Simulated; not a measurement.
# Antifluorite Mg₂Sn

Level of theory: r²SCANh (plane waves, PAW).

Settings: plane-wave cutoff 520 eV, 6×6×6 k mesh, Fermi–Dirac smearing 0.01 eV, scalar-relativistic PAW data made under PBE.

Cell (relaxed at this level):

```cif
data_Mg8Sn4
_chemical_formula_sum 'Mg8 Sn4'
_space_group_name_H-M_alt 'Fm-3m'
_space_group_IT_number 225
_space_group_name_Hall '-F 4 2 3'
_cell_length_a 6.74997
_cell_length_b 6.74997
_cell_length_c 6.74997
_cell_angle_alpha 90.000
_cell_angle_beta 90.000
_cell_angle_gamma 90.000
loop_
_atom_site_label
_atom_site_type_symbol
_atom_site_symmetry_multiplicity
_atom_site_Wyckoff_symbol
_atom_site_fract_x
_atom_site_fract_y
_atom_site_fract_z
_atom_site_occupancy
Mg1 Mg 8 c 0.25000 0.25000 0.25000 1
Sn1 Sn 4 a 0.00000 0.00000 0.00000 1
```
(The calculation used a cell of 3 atoms; values per cell refer to that cell.)

| Item | Value |
|---|---|
| bulk modulus | 47.2 GPa |
| band gap | 0.52 eV (on the SCF k mesh) |
| smallest direct gap on the k points sampled | 2.41 eV |
| pressure derivative B′ of the bulk modulus | 4.1 |

Measured, for comparison: band gap 0.36 eV (temperature not stated, no zero-point or thermal correction, indirect, Γ–X; as tabulated in Ryu et al. (2019), arXiv:1905.06140).

Spin–orbit coupling is not included.

The computed numbers hold no vibrational or temperature effects.

Computing time: very roughly 11 core-minutes.

The program is an electronic-structure code.
